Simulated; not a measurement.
According to r²SCAN in a plane-wave PAW code, C in the diamond structure (Fd-3m) relaxes to a = 3.560 Å. C has 4 nearest neighbours from 1.54 Å (tetrahedral).

It is gapped at this level: 4.36 eV (indirect). The valence maximum lies at Γ and the conduction minimum on the Γ–X line, 72 % of the way from Γ (6 equivalent valleys). HSE06 on the same cell gives 5.30 eV. Electrons at the band edge weigh 0.27, 0.27, 1.6 mₑ (principal values).

An equation-of-state fit gives a bulk modulus of 450 GPa. The relaxed-ion elastic constants in GPa are C11 = 1110, C12 = 120, C44 = 587. The elastic constants imply a Debye temperature near 2270 K. Perturbation theory gives ε∞ = 5.78. The phonon dispersion is stable (no imaginary branch). The highest mode at Γ lies at 1324 cm⁻¹.

Measured, for comparison: gap (eV) 5.48 [0 K or low temperature; as given in arXiv:1206.3780] against 4.36; HSE06 5.30; a (Å) 3.553 [static lattice; 0 K; as given in Daniel Mejia-Rodriguez, S. B. Trickey, Physical review. B. (2018), arXiv:1807.09216] against 3.560; B₀ (GPa) 455 [static lattice; 0 K; as given in Daniel Mejia-Rodriguez, S. B. Trickey, Physical review. B. (2018), arXiv:1807.09216] against 450. The calculation is for a static lattice.

The r²SCAN relaxation kept the symmetry of its start.

Potentials: the later of the program's two PAW sets.
